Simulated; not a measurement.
# B2H (doublet): SPW92, PBE, r2SCAN, PBE0, B3LYP over a scan of the distance B1–B2, cc-pVTZ, part 2 of 3

Gaussian basis; cc-pVTZ, all electrons in the functionals.

**13. PBE, 4.182 Å**

File in.yaml:

```yaml
crystal:
  periodic: [false, false, false]
  atoms:
    - {symbol: B, position_ang: [0.000000, 0.000000, 1.001519]}
    - {symbol: B, position_ang: [0.000000, 0.000000, -3.180481]}
    - {symbol: H, position_ang: [0.000000, 0.000000, 2.178963]}
basis:
  gaussian: {orbitals: cc-pVTZ}
magnetization: {spin_polarized: true, initial_magnetization: 1}
hamiltonian: {xc: {name: PBE}}
output: {orbitals: {seedname: orbitals}}
```

Run with:

```
$ dft run in.yaml --threads 1 --pin off --events-out ev --progress --plain --max-ram 2816MiB --backend cpu
```

Standard output, shortened:

```text
Functional definition: PBE
  name "PBE"
  cite "Perdew, Burke & Ernzerhof, Phys. Rev. Lett. 77, 3865 (1996) doi:10.1103/PhysRevLett.77.3865"
  parent pbe
[...]
484 factors; their error is unknown
[...]
mean field -1356.49273052 eV, -49.8501883828 hartree, gradient 3.8e-6 eV, S^2 0.916489; 15 other end points of the search recorded, 0 dependent functions left out
reference -1356.49276888 eV, -49.8501897924 hartree; 6, 5 occupied and 68, 69 virtual orbitals, 484 factors
Total energy: -1356.49276888 eV, -49.8501897924 hartree
```

It took 11 s on 1 thread of AMD EPYC 7R13, shared host.

From the report: ⟨S²⟩ of the determinant 0.916 (pure doublet: 0.75).

From 1.523 Å: +4.040 eV.

**14. r2SCAN, 1.376 Å**

File in.yaml:

```yaml
crystal:
  periodic: [false, false, false]
  atoms:
    - {symbol: B, position_ang: [0.000000, 0.000000, 0.066185]}
    - {symbol: B, position_ang: [0.000000, 0.000000, -1.309815]}
    - {symbol: H, position_ang: [0.000000, 0.000000, 1.243629]}
basis:
  gaussian: {orbitals: cc-pVTZ}
magnetization: {spin_polarized: true, initial_magnetization: 1}
hamiltonian: {xc: {name: r2SCAN}}
```

Launched as before.

Standard output, shortened:

```text
Functional definition: r2SCAN
  name "r2SCAN"
  cite "Furness, Kaplan, Ning, Perdew & Sun, J. Phys. Chem. Lett. 11, 8208 (2020) doi:10.1021/acs.jpclett.0c02405"
  cite "Furness, Kaplan, Ning, Perdew & Sun, J. Phys. Chem. Lett. 11, 9248 (2020) doi:10.1021/acs.jpclett.0c03077"
  parent r2scan
[...]
484 factors; their error is unknown
[...]
mean field -1361.74490013 eV, -50.0432020560 hartree, gradient 1.7e-5 eV, S^2 1.761260; 8 other end points of the search recorded, 0 dependent functions left out
reference -1361.74491162 eV, -50.0432024782 hartree; 6, 5 occupied and 68, 69 virtual orbitals, 484 factors
Total energy: -1361.74491162 eV, -50.0432024782 hartree
```

It took 8 s on 1 thread of AMD EPYC 7R13, shared host.

From the report: ⟨S²⟩ of the determinant 1.761 (pure doublet: 0.75). The determinant of r2SCAN (⟨S²⟩ 1.76) is far from a pure spin state, so its energy mixes those of several spin states; that is harmless only where they are near-degenerate.

**15. r2SCAN, 1.523 Å**

File in.yaml:

```yaml
crystal:
  periodic: [false, false, false]
  atoms:
    - {symbol: B, position_ang: [0.000000, 0.000000, 0.115089]}
    - {symbol: B, position_ang: [0.000000, 0.000000, -1.407623]}
    - {symbol: H, position_ang: [0.000000, 0.000000, 1.292533]}
basis:
  gaussian: {orbitals: cc-pVTZ}
magnetization: {spin_polarized: true, initial_magnetization: 1}
hamiltonian: {xc: {name: r2SCAN}}
output: {forces: true}
```

The command is unchanged.

Standard output:

```text
Functional definition: r2SCAN
  name "r2SCAN"
  cite "Furness, Kaplan, Ning, Perdew & Sun, J. Phys. Chem. Lett. 11, 8208 (2020) doi:10.1021/acs.jpclett.0c02405"
  cite "Furness, Kaplan, Ning, Perdew & Sun, J. Phys. Chem. Lett. 11, 9248 (2020) doi:10.1021/acs.jpclett.0c03077"
  parent r2scan
  parameter k0 = 0.174
  parameter k1 = 0.065
  parameter a1 = 4.9479
  exchange = r2scan_x(k0 = k0, k1 = k1, a1 = a1)
  correlation = r2scan_c
484 factors; their error is unknown
mean field evaluation 1: about -1354.9063 eV, gradient 2.5e1 eV
mean field evaluation 2: about -1341.3189 eV, gradient 4.4e1 eV
mean field evaluation 4: about -1362.0767 eV, gradient 3.9e0 eV
mean field evaluation 8: about -1362.2190 eV, gradient 2.2e-1 eV
mean field evaluation 16: about -1362.2192 eV, gradient 5.7e-5 eV
mean field evaluation 32: about -1361.9874 eV, gradient 2.8e-3 eV
mean field evaluation 64: about -1362.2192 eV, gradient 5.0e-6 eV
mean field -1362.21922186 eV, -50.0606330578 hartree, gradient 2.3e-5 eV, S^2 1.761576; 8 other end points of the search recorded, 0 dependent functions left out
the calculation of the forces begins
reference -1362.21923353 eV, -50.0606334868 hartree; 6, 5 occupied and 68, 69 virtual orbitals, 484 factors
Total energy: -1362.21923353 eV, -50.0606334868 hartree
Atom 0 at     0.000000     0.000000     0.115089 Å, force     0.000000     0.000000     0.188815 eV/Å
Atom 1 at     0.000000     0.000000    -1.407623 Å, force    -0.000000    -0.000000    -0.139937 eV/Å
Atom 2 at     0.000000     0.000000     1.292533 Å, force    -0.000000    -0.000000    -0.048878 eV/Å
Dipole moment:     0.000000     0.000000     0.077342 e Å
```

It took 9.5 s on 1 thread of AMD EPYC 7R13, shared host.

From the report: ⟨S²⟩ of the determinant 1.762 (pure doublet: 0.75). The determinant of r2SCAN (⟨S²⟩ 1.76) is far from a pure spin state, so its energy mixes those of several spin states; that is harmless only where they are near-degenerate.

**16. r2SCAN, 1.686 Å**

File in.yaml:

```yaml
crystal:
  periodic: [false, false, false]
  atoms:
    - {symbol: B, position_ang: [0.000000, 0.000000, 0.169519]}
    - {symbol: B, position_ang: [0.000000, 0.000000, -1.516481]}
    - {symbol: H, position_ang: [0.000000, 0.000000, 1.346963]}
basis:
  gaussian: {orbitals: cc-pVTZ}
magnetization: {spin_polarized: true, initial_magnetization: 1}
hamiltonian: {xc: {name: r2SCAN}}
```

The command is unchanged.

Standard output, shortened:

```text
Functional definition: r2SCAN
  name "r2SCAN"
  cite "Furness, Kaplan, Ning, Perdew & Sun, J. Phys. Chem. Lett. 11, 8208 (2020) doi:10.1021/acs.jpclett.0c02405"
  cite "Furness, Kaplan, Ning, Perdew & Sun, J. Phys. Chem. Lett. 11, 9248 (2020) doi:10.1021/acs.jpclett.0c03077"
  parent r2scan
[...]
484 factors; their error is unknown
[...]
mean field -1361.89188639 eV, -50.0486037013 hartree, gradient 3.5e-6 eV, S^2 1.762475; 12 other end points of the search recorded, 0 dependent functions left out
reference -1361.89189824 eV, -50.0486041368 hartree; 6, 5 occupied and 68, 69 virtual orbitals, 484 factors
Total energy: -1361.89189824 eV, -50.0486041368 hartree
```

It took 14 s on 1 thread of AMD EPYC 7R13, shared host.

From the report: ⟨S²⟩ of the determinant 1.762 (pure doublet: 0.75). The determinant of r2SCAN (⟨S²⟩ 1.76) is far from a pure spin state, so its energy mixes those of several spin states; that is harmless only where they are near-degenerate.

From 1.523 Å: +0.327 eV.

**17. r2SCAN, 2.092 Å**

File in.yaml:

```yaml
crystal:
  periodic: [false, false, false]
  atoms:
    - {symbol: B, position_ang: [0.000000, 0.000000, 0.304852]}
    - {symbol: B, position_ang: [0.000000, 0.000000, -1.787148]}
    - {symbol: H, position_ang: [0.000000, 0.000000, 1.482296]}
basis:
  gaussian: {orbitals: cc-pVTZ}
magnetization: {spin_polarized: true, initial_magnetization: 1}
hamiltonian: {xc: {name: r2SCAN}}
```

Launched as before.

Standard output, shortened:

```text
Functional definition: r2SCAN
  name "r2SCAN"
  cite "Furness, Kaplan, Ning, Perdew & Sun, J. Phys. Chem. Lett. 11, 8208 (2020) doi:10.1021/acs.jpclett.0c02405"
  cite "Furness, Kaplan, Ning, Perdew & Sun, J. Phys. Chem. Lett. 11, 9248 (2020) doi:10.1021/acs.jpclett.0c03077"
  parent r2scan
[...]
484 factors; their error is unknown
[...]
mean field -1360.52254035 eV, -49.9982811625 hartree, gradient 5.0e-5 eV, S^2 1.362997; 13 other end points of the search recorded, 0 dependent functions left out
reference -1360.52255258 eV, -49.9982816119 hartree; 6, 5 occupied and 68, 69 virtual orbitals, 484 factors
Total energy: -1360.52255258 eV, -49.9982816119 hartree
```

Wall time 11 s (1 thread of AMD EPYC 7R13, shared host).

From the report: ⟨S²⟩ of the determinant 1.363 (pure doublet: 0.75). The determinant of r2SCAN (⟨S²⟩ 1.36) is far from a pure spin state, so its energy mixes those of several spin states; that is harmless only where they are near-degenerate.

From 1.523 Å: +1.697 eV.

**18. r2SCAN, 2.884 Å**

File in.yaml:

```yaml
crystal:
  periodic: [false, false, false]
  atoms:
    - {symbol: B, position_ang: [0.000000, 0.000000, 0.568852]}
    - {symbol: B, position_ang: [0.000000, 0.000000, -2.315148]}
    - {symbol: H, position_ang: [0.000000, 0.000000, 1.746296]}
basis:
  gaussian: {orbitals: cc-pVTZ}
magnetization: {spin_polarized: true, initial_magnetization: 1}
hamiltonian: {xc: {name: r2SCAN}}
```

Same command.

Standard output, shortened:

```text
Functional definition: r2SCAN
  name "r2SCAN"
  cite "Furness, Kaplan, Ning, Perdew & Sun, J. Phys. Chem. Lett. 11, 8208 (2020) doi:10.1021/acs.jpclett.0c02405"
  cite "Furness, Kaplan, Ning, Perdew & Sun, J. Phys. Chem. Lett. 11, 9248 (2020) doi:10.1021/acs.jpclett.0c03077"
  parent r2scan
[...]
484 factors; their error is unknown
[...]
mean field -1358.52685250 eV, -49.9249409870 hartree, gradient 1.3e-5 eV, S^2 0.950897; 10 other end points of the search recorded, 0 dependent functions left out
reference -1358.52686557 eV, -49.9249414672 hartree; 6, 5 occupied and 68, 69 virtual orbitals, 484 factors
Total energy: -1358.52686557 eV, -49.9249414672 hartree
```

Run time: 8 s. Hardware: 1 thread of AMD EPYC 7R13, shared host.

From the report: ⟨S²⟩ of the determinant 0.951 (pure doublet: 0.75).

From 1.523 Å: +3.692 eV.

**19. r2SCAN, 4.182 Å**

File in.yaml:

```yaml
crystal:
  periodic: [false, false, false]
  atoms:
    - {symbol: B, position_ang: [0.000000, 0.000000, 1.001519]}
    - {symbol: B, position_ang: [0.000000, 0.000000, -3.180481]}
    - {symbol: H, position_ang: [0.000000, 0.000000, 2.178963]}
basis:
  gaussian: {orbitals: cc-pVTZ}
magnetization: {spin_polarized: true, initial_magnetization: 1}
hamiltonian: {xc: {name: r2SCAN}}
```

Same command.

Standard output, shortened:

```text
Functional definition: r2SCAN
  name "r2SCAN"
  cite "Furness, Kaplan, Ning, Perdew & Sun, J. Phys. Chem. Lett. 11, 8208 (2020) doi:10.1021/acs.jpclett.0c02405"
  cite "Furness, Kaplan, Ning, Perdew & Sun, J. Phys. Chem. Lett. 11, 9248 (2020) doi:10.1021/acs.jpclett.0c03077"
  parent r2scan
[...]
484 factors; their error is unknown
[...]
mean field -1357.95500629 eV, -49.9039260262 hartree, gradient 2.9e-6 eV, S^2 1.153883; 14 other end points of the search recorded, 0 dependent functions left out
reference -1357.95502107 eV, -49.9039265694 hartree; 6, 5 occupied and 68, 69 virtual orbitals, 484 factors
Total energy: -1357.95502107 eV, -49.9039265694 hartree
```

It took 32 s on 1 thread of AMD EPYC 7R13, shared host.

From the report: ⟨S²⟩ of the determinant 1.154 (pure doublet: 0.75).

From 1.523 Å: +4.264 eV.

**20. PBE0, 1.376 Å**

File in.yaml:

```yaml
crystal:
  periodic: [false, false, false]
  atoms:
    - {symbol: B, position_ang: [0.000000, 0.000000, 0.066185]}
    - {symbol: B, position_ang: [0.000000, 0.000000, -1.309815]}
    - {symbol: H, position_ang: [0.000000, 0.000000, 1.243629]}
basis:
  gaussian: {orbitals: cc-pVTZ}
magnetization: {spin_polarized: true, initial_magnetization: 1}
hamiltonian: {xc: {name: PBE0}}
output: {orbitals: {seedname: orbitals}}
```

The command is unchanged.

Standard output, shortened:

```text
Functional definition: PBE0
  name "PBE0"
  cite "Adamo & Barone, J. Chem. Phys. 110, 6158 (1999) doi:10.1063/1.478522"
  cite "Perdew, Burke & Ernzerhof, Phys. Rev. Lett. 77, 3865 (1996) doi:10.1103/PhysRevLett.77.3865"
  parent pbe
[...]
484 factors; their error is unknown
[...]
mean field -1360.44726299 eV, -49.9955147707 hartree, gradient 6.1e-6 eV, S^2 1.756936; 8 other end points of the search recorded, 0 dependent functions left out
reference -1360.44728748 eV, -49.9955156705 hartree; 6, 5 occupied and 68, 69 virtual orbitals, 484 factors
Total energy: -1360.44728748 eV, -49.9955156705 hartree
```

It took 5 s on 1 thread of AMD EPYC 7R13, shared host.

From the report: ⟨S²⟩ of the determinant 1.757 (pure doublet: 0.75). The determinant of PBE0 (⟨S²⟩ 1.76) is far from a pure spin state, so its energy mixes those of several spin states; that is harmless only where they are near-degenerate.

**21. PBE0, 1.523 Å**

File in.yaml:

```yaml
crystal:
  periodic: [false, false, false]
  atoms:
    - {symbol: B, position_ang: [0.000000, 0.000000, 0.115089]}
    - {symbol: B, position_ang: [0.000000, 0.000000, -1.407623]}
    - {symbol: H, position_ang: [0.000000, 0.000000, 1.292533]}
basis:
  gaussian: {orbitals: cc-pVTZ}
magnetization: {spin_polarized: true, initial_magnetization: 1}
hamiltonian: {xc: {name: PBE0}}
output: {forces: true, orbitals: {seedname: orbitals}}
```

Same command.

Standard output, shortened:

```text
Functional definition: PBE0
  name "PBE0"
  cite "Adamo & Barone, J. Chem. Phys. 110, 6158 (1999) doi:10.1063/1.478522"
  cite "Perdew, Burke & Ernzerhof, Phys. Rev. Lett. 77, 3865 (1996) doi:10.1103/PhysRevLett.77.3865"
  parent pbe
[...]
484 factors; their error is unknown
[...]
mean field -1360.89853493 eV, -50.0120987085 hartree, gradient 5.0e-6 eV, S^2 1.756963; 9 other end points of the search recorded, 0 dependent functions left out
[...]
reference -1360.89855945 eV, -50.0120996097 hartree; 6, 5 occupied and 68, 69 virtual orbitals, 484 factors
Total energy: -1360.89855945 eV, -50.0120996097 hartree
Atom 0 at     0.000000     0.000000     0.115089 Å, force     0.000000    -0.000000     0.008410 eV/Å
Atom 1 at     0.000000     0.000000    -1.407623 Å, force    -0.000000     0.000000     0.012598 eV/Å
Atom 2 at     0.000000     0.000000     1.292533 Å, force    -0.000000     0.000000    -0.021008 eV/Å
Dipole moment:     0.000000     0.000000     0.088535 e Å
```

Run time: 5.5 s. Hardware: 1 thread of AMD EPYC 7R13, shared host.

From the report: ⟨S²⟩ of the determinant 1.757 (pure doublet: 0.75). The determinant of PBE0 (⟨S²⟩ 1.76) is far from a pure spin state, so its energy mixes those of several spin states; that is harmless only where they are near-degenerate.

**22. PBE0, 1.686 Å**

File in.yaml:

```yaml
crystal:
  periodic: [false, false, false]
  atoms:
    - {symbol: B, position_ang: [0.000000, 0.000000, 0.169519]}
    - {symbol: B, position_ang: [0.000000, 0.000000, -1.516481]}
    - {symbol: H, position_ang: [0.000000, 0.000000, 1.346963]}
basis:
  gaussian: {orbitals: cc-pVTZ}
magnetization: {spin_polarized: true, initial_magnetization: 1}
hamiltonian: {xc: {name: PBE0}}
output: {orbitals: {seedname: orbitals}}
```

Launched as before.

Standard output, shortened:

```text
Functional definition: PBE0
  name "PBE0"
  cite "Adamo & Barone, J. Chem. Phys. 110, 6158 (1999) doi:10.1063/1.478522"
  cite "Perdew, Burke & Ernzerhof, Phys. Rev. Lett. 77, 3865 (1996) doi:10.1103/PhysRevLett.77.3865"
  parent pbe
[...]
484 factors; their error is unknown
[...]
mean field -1360.54576826 eV, -49.9991347725 hartree, gradient 3.0e-6 eV, S^2 1.757416; 11 other end points of the search recorded, 0 dependent functions left out
reference -1360.54579292 eV, -49.9991356787 hartree; 6, 5 occupied and 68, 69 virtual orbitals, 484 factors
Total energy: -1360.54579292 eV, -49.9991356787 hartree
```

Run time: 10 s. Hardware: 1 thread of AMD EPYC 7R13, shared host.

From the report: ⟨S²⟩ of the determinant 1.757 (pure doublet: 0.75). The determinant of PBE0 (⟨S²⟩ 1.76) is far from a pure spin state, so its energy mixes those of several spin states; that is harmless only where they are near-degenerate.

From 1.523 Å: +0.353 eV.

(Continued in part 3 of 3.)
